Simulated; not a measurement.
In the unnamed program at the r²SCAN+D4 level (PAW), Nb in the bcc (W type) structure (Im-3m) relaxes to a = 3.297 Å.

Electronic character: metallic (no gap).

An equation-of-state fit gives a bulk modulus of 174 GPa. The relaxed-ion elastic constants in GPa are C11 = 255, C12 = 138, C44 = 12.1. The elastic constants imply a Debye temperature near 217 K.

Measured, for comparison: a (Å) 3.294 [static lattice; 0 K; as given in Daniel Mejia-Rodriguez, S. B. Trickey, Physical review. B. (2018), arXiv:1807.09216] against 3.297; B₀ (GPa) 173 [static lattice; 0 K; as given in Daniel Mejia-Rodriguez, S. B. Trickey, Physical review. B. (2018), arXiv:1807.09216] against 174; C11 (GPa) 253 [0 K or low temperature; 4 K; as given in Rui Wang, Xiaoxiao Ma, Linfeng Zhang et al., Physical Review Materials (2022), arXiv:2209.12322] against 255. The calculation is for a static lattice.

Symmetry was held in the r²SCAN+D4 relaxation. The run is not spin-polarised. The pairwise dispersion correction was not fitted to metals. As this level gives no gap, shear constants depend on the k-mesh and smearing (Fermi–Dirac, 0.1 eV here). On the denser mesh and wider smearing of the elastic run this cell carries a stress of 0.4 GPa. Spin–orbit coupling is left out wherever it is not named.

Potentials: the later of the program's two PAW sets.
